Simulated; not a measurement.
# CH5 (doublet): correlated methods under varied settings at distance C1–H5 along a hydrogen transfer = 1.013 Å


Computed with an electronic-structure code, Gaussian basis. Level: the settings change from run to run.

### Step 1. The system

The geometry derives from fragments relaxed apart (PBE0/def2-TZVP) and kept rigid, so it is no stationary point. A hydrogen atom is moved between rigid fragments.

6 atoms, charge 0, spin multiplicity 2.

Atoms are counted from 1 here; the program's logs count them from 0.

Bond lengths: C1–H2 1.090 Å, C1–H3 1.090 Å, C1–H4 1.090 Å, C1–H5 1.013 Å. Angles: H2–C1–H3 109.5°, H2–C1–H4 109.5°, H2–C1–H5 109.5°, H3–C1–H4 109.5°, H3–C1–H5 109.5°, H4–C1–H5 109.5°.

### Step 2. MP2 on ROHF/cc-pVDZ

in.yaml

```yaml
crystal:
  periodic: [false, false, false]
  atoms:
    - {symbol: C, position_ang: [-0.120441, 0.000000, 0.000000]}
    - {symbol: H, position_ang: [-0.483646, 1.027301, 0.000000]}
    - {symbol: H, position_ang: [-0.483646, -0.513650, 0.889668]}
    - {symbol: H, position_ang: [-0.483646, -0.513650, -0.889669]}
    - {symbol: H, position_ang: [0.892559, 0.000000, 0.000000]}
    - {symbol: H, position_ang: [1.993559, 0.000000, 0.000000]}
basis:
  gaussian: {orbitals: cc-pVDZ}
magnetization: {spin_polarized: false, initial_magnetization: 1}
correlation: {method: mp2, electrons: outside_noble_gas}
```

Started as:

```sh
$ dft run in.yaml --threads 1 --pin off --events-out ev --progress --plain --max-ram 2393MiB
```

What it wrote:

```text
Functional definition: HF
  name "HF"
  cite "Fock, Z. Phys. 61, 126 (1930) doi:10.1007/BF01340294"
  parent pbe
  exchange = exact_x
  correlation = 0
345 factors; integrals over basis functions are off by at most 1.2e-3 eV
mean field evaluation 1: about -1104.9132 eV, gradient 1.9e1 eV
mean field evaluation 2: about -1104.9133 eV, gradient 1.9e1 eV
mean field evaluation 4: about -1106.2727 eV, gradient 2.4e0 eV
mean field evaluation 8: about -1106.3212 eV, gradient 7.3e-5 eV
mean field -1106.32123779 eV, -40.6565555975 hartree, gradient 9.5e-7 eV, S^2 0.750000; 0 other end points of the search recorded, 0 dependent functions left out
mean field evaluation 16: about -1106.3341 eV, gradient 1.9e0 eV
1 core orbitals not correlated: weight in the atoms' cores, before any rotation towards them, 1.000 or more for the frozen orbitals, at most 0.000 for the correlated occupied ones
reference -1106.32123779 eV, -40.6565555975 hartree; 5, 4 occupied and 33, 34 virtual orbitals, 345 factors
second order -4.56317969 eV of doubles, -0.03770705 eV of singles
Total energy: -1110.92212454 eV, -40.8256350666 hartree
```

Run time: 0.18 s. Hardware: 1 thread of Intel Xeon 6975P-C, shared host.

### Step 3. CCSD(T)/STO-3G

Edit in.yaml of step 2 so:

```diff
@@ -10,4 +10,6 @@
 basis:
-  gaussian: {orbitals: cc-pVDZ}
-magnetization: {spin_polarized: false, initial_magnetization: 1}
-correlation: {method: mp2, electrons: outside_noble_gas}
+  gaussian: {orbitals: STO-3G}
+magnetization: {spin_polarized: true, initial_magnetization: 1}
+hamiltonian: {xc: {name: PBE0}, pseudopotentials: {relativity: scalar}}
+correlation: {method: ccsd_t, electrons: outside_noble_gas}
+scf: {omitted_lower_state_checks: [cluster_reference]}
```

The command is unchanged.

What it wrote:

```text
Functional definition: PBE0
  name "PBE0"
  cite "Adamo & Barone, J. Chem. Phys. 110, 6158 (1999) doi:10.1063/1.478522"
  cite "Perdew, Burke & Ernzerhof, Phys. Rev. Lett. 77, 3865 (1996) doi:10.1103/PhysRevLett.77.3865"
  parent pbe
  parameter a = 0.25
  parameter kappa = 0.804
  parameter beta = 0.06672455060314922
  exchange = (1 - a)*pbe_x(kappa = kappa, mu = beta*pi^2/3) + a*exact_x
  correlation = pbe_c(beta = beta)
these checks for a lower state are left out or cut short: cluster_reference
129 factors; integrals over basis functions are off by at most 1.6e-5 eV
mean field evaluation 1: about -1100.1038 eV, gradient 3.5e0 eV
mean field evaluation 2: about -1100.0877 eV, gradient 3.5e0 eV
mean field evaluation 4: about -1100.2839 eV, gradient 1.7e-1 eV
mean field evaluation 8: about -1100.2835 eV, gradient 1.8e-3 eV
mean field -1100.28347927 eV, -40.4346720643 hartree, gradient 6.7e-6 eV, S^2 0.752106; 0 other end points of the search recorded, 0 dependent functions left out
1 core orbitals not correlated: weight in the atoms' cores, before any rotation towards them, 1.000 or more for the frozen orbitals, at most 0.000 for the correlated occupied ones
reference -1092.82633713 eV, -40.1606271452 hartree; 5, 4 occupied and 4, 5 virtual orbitals, 129 factors
second order -1.51157435 eV of doubles, -0.05368377 eV of singles
cycle   1  -1.95890346 eV  change   -4.0e-1 eV  update   4.3e-2
cycle   2  -2.15355860 eV  change   -1.9e-1 eV  update   1.6e-2
cycle   3  -2.16204751 eV  change   -8.5e-3 eV  update   2.8e-3
cycle   4  -2.16321582 eV  change   -1.2e-3 eV  update   9.0e-4
cycle   5  -2.16313449 eV  change    8.1e-5 eV  update   2.9e-4
cycle   6  -2.16327038 eV  change   -1.4e-4 eV  update   7.8e-5
cycle   7  -2.16322311 eV  change    4.7e-5 eV  update   1.8e-5
cycle   8  -2.16323810 eV  change   -1.5e-5 eV  update   5.5e-6
cycle   9  -2.16323437 eV  change    3.7e-6 eV  update   1.2e-6
perturbative correction -0.00490905 eV, -0.0001804044 hartree
Total energy: -1094.99448056 eV, -40.2403049466 hartree
Relativity: scalar
Checks for a lower state left out: cluster_reference
```

It took 0.45 s on 1 thread of Intel Xeon 6975P-C, shared host.

From the report: ⟨S²⟩ of the determinant 0.752 (pure doublet: 0.75); correlation -2.1681 eV; T1 0.010; largest double amplitude 0.07. The orbitals are Kohn-Sham ones, so correlation energy and T1 don't compare with those on Hartree-Fock orbitals.

### Step 4. CCSD(T) on UHF/cc-pVDZ

Edit in.yaml of step 3 so:

```diff
@@ -10,6 +10,4 @@
 basis:
-  gaussian: {orbitals: STO-3G}
+  gaussian: {orbitals: cc-pVDZ, point_charges: [{charge: 1.00, position_ang: [4.644, -0.620, -0.292]}]}
 magnetization: {spin_polarized: true, initial_magnetization: 1}
-hamiltonian: {xc: {name: PBE0}, pseudopotentials: {relativity: scalar}}
-correlation: {method: ccsd_t, electrons: outside_noble_gas}
-scf: {omitted_lower_state_checks: [cluster_reference]}
+correlation: {method: ccsd_t, electrons: outside_noble_gas, diis_vectors: 2}
```

The command is unchanged.

What it wrote:

```text
Functional definition: HF
  name "HF"
  cite "Fock, Z. Phys. 61, 126 (1930) doi:10.1007/BF01340294"
  parent pbe
  exchange = exact_x
  correlation = 0
345 factors; integrals over basis functions are off by at most 1.2e-3 eV
mean field evaluation 1: about -1105.3623 eV, gradient 1.4e1 eV
mean field evaluation 2: about -1105.3623 eV, gradient 1.4e1 eV
mean field evaluation 4: about -1106.6482 eV, gradient 1.8e0 eV
mean field evaluation 8: about -1106.6971 eV, gradient 9.7e-5 eV
mean field evaluation 16: about -1106.6960 eV, gradient 2.1e-1 eV
mean field -1106.69704279 eV, -40.6703661763 hartree, gradient 1.0e-6 eV, S^2 0.757016; 1 other end points of the search recorded, 0 dependent functions left out
1 core orbitals not correlated: weight in the atoms' cores, before any rotation towards them, 1.000 or more for the frozen orbitals, at most 0.000 for the correlated occupied ones
reference -1106.69704279 eV, -40.6703661763 hartree; 5, 4 occupied and 33, 34 virtual orbitals, 345 factors
second order -4.54977530 eV of doubles, -0.00000000 eV of singles
cycle   1  -5.05250479 eV  change   -5.0e-1 eV  update   4.4e-2
cycle   2  -5.21972473 eV  change   -1.7e-1 eV  update   1.5e-2
cycle   3  -5.23277019 eV  change   -1.3e-2 eV  update   4.8e-3
cycle   4  -5.23337937 eV  change   -6.1e-4 eV  update   1.9e-3
cycle   5  -5.23294491 eV  change    4.3e-4 eV  update   7.2e-4
cycle   6  -5.23313988 eV  change   -1.9e-4 eV  update   2.2e-4
cycle   7  -5.23308252 eV  change    5.7e-5 eV  update   7.7e-5
cycle   8  -5.23306554 eV  change    1.7e-5 eV  update   3.0e-5
cycle   9  -5.23304930 eV  change    1.6e-5 eV  update   1.5e-5
cycle  10  -5.23304037 eV  change    8.9e-6 eV  update   7.8e-6
cycle  11  -5.23303705 eV  change    3.3e-6 eV  update   3.9e-6
perturbative correction -0.11061995 eV, -0.0040652082 hartree
Total energy: -1112.04069979 eV, -40.8667419490 hartree
```

Wall time 0.6 s (1 thread of Intel Xeon 6975P-C, shared host).

From the report: ⟨S²⟩ of the determinant 0.757 (pure doublet: 0.75); correlation -5.3437 eV; T1 0.009; largest double amplitude 0.03.

### Step 5. BCCD on UHF/cc-pVDZ

Edit in.yaml of step 4 so:

```diff
@@ -10,4 +10,5 @@
 basis:
-  gaussian: {orbitals: cc-pVDZ, point_charges: [{charge: 1.00, position_ang: [4.644, -0.620, -0.292]}]}
+  gaussian: {orbitals: cc-pVDZ}
 magnetization: {spin_polarized: true, initial_magnetization: 1}
-correlation: {method: ccsd_t, electrons: outside_noble_gas, diis_vectors: 2}
+correlation: {method: bccd, electrons: outside_noble_gas, diis_vectors: 2}
+scf: {lower_state_search: off}
```

Launched as before.

What it wrote:

```text
Functional definition: HF
  name "HF"
  cite "Fock, Z. Phys. 61, 126 (1930) doi:10.1007/BF01340294"
  parent pbe
  exchange = exact_x
  correlation = 0
these checks for a lower state are left out or cut short: stability, starts, cluster_reference, orbital_swaps, neighbouring_geometries, increment
345 factors; integrals over basis functions are off by at most 1.2e-3 eV
mean field evaluation 1: about -1104.9056 eV, gradient 1.4e1 eV
mean field evaluation 2: about -1104.9057 eV, gradient 1.4e1 eV
mean field evaluation 4: about -1106.3341 eV, gradient 1.9e0 eV
mean field evaluation 8: about -1106.3873 eV, gradient 4.6e-2 eV
mean field -1106.38732623 eV, -40.6589843026 hartree, gradient 1.5e-6 eV, S^2 0.756282; 0 other end points of the search recorded, 0 dependent functions left out
1 core orbitals not correlated: weight in the atoms' cores, before any rotation towards them, 1.000 or more for the frozen orbitals, at most 0.000 for the correlated occupied ones
reference -1106.38732623 eV, -40.6589843026 hartree; 5, 4 occupied and 33, 34 virtual orbitals, 345 factors
second order -4.53760514 eV of doubles, -0.00000000 eV of singles
cycle   1  -5.04103147 eV  change   -5.0e-1 eV  update   4.3e-2
cycle   2  -5.19646617 eV  change   -1.6e-1 eV  update   1.5e-2
cycle   3  -5.20957892 eV  change   -1.3e-2 eV  update   5.0e-3
cycle   4  -5.21166051 eV  change   -2.1e-3 eV  update   2.3e-3
cycle   5  -5.21085878 eV  change    8.0e-4 eV  update   1.0e-3
cycle   6  -5.21027871 eV  change    5.8e-4 eV  update   4.1e-4
cycle   7  -5.20982798 eV  change    4.5e-4 eV  update   1.6e-4
cycle   8  -5.20970329 eV  change    1.2e-4 eV  update   6.2e-5
cycle   9  -5.20966582 eV  change    3.7e-5 eV  update   2.6e-5
cycle  10  -5.20965323 eV  change    1.3e-5 eV  update   1.4e-5
cycle  11  -5.20964718 eV  change    6.1e-6 eV  update   7.1e-6
Total energy: -1111.59697340 eV, -40.8504353051 hartree
Checks for a lower state left out: stability, starts, cluster_reference, orbital_swaps, neighbouring_geometries, increment
```

It took 0.81 s on 1 thread of Intel Xeon 6975P-C, shared host.

From the report: ⟨S²⟩ of the determinant 0.756 (pure doublet: 0.75); correlation -5.2096 eV; largest double amplitude 0.03.

### Step 6. The runs in one table

Where basis and cores are those of an earlier UCCSDT(Q)/cc-pVDZ run (-1111.7262 eV), and the state is the same kind, the miss against it is given.

```
                                            level         correlated  functions  energy (eV)  from UCCSDT(Q) (meV)    time
                              MP2 on ROHF/cc-pVDZ  outside noble gas         39   -1110.9221                 804.0  0.18 s
CCSD(T)/STO-3G (on PBE0 orbitals, relativity set)  outside noble gas         10   -1094.9945                        0.45 s
   CCSD(T) on UHF/cc-pVDZ (beside a point charge)  outside noble gas         39   -1112.0407                         0.6 s
                              BCCD on UHF/cc-pVDZ  outside noble gas         39   -1111.5970                 129.2  0.81 s
```

### Step 7. Outcome

| quantity | value |
| --- | --- |
| runs | 4 |
| quickest | MP2 on ROHF/cc-pVDZ, 0.18 s |
| slowest | BCCD on UHF/cc-pVDZ, 0.81 s |
| nearest to UCCSDT(Q) | BCCD on UHF/cc-pVDZ (+129.2 meV) |

**Reading.** Total energies in different bases or with other cores can't be set against each other. BCCD on UHF/cc-pVDZ took 5 times as long as MP2 on ROHF/cc-pVDZ. Among the comparable runs the misses span +129 to +804 meV.
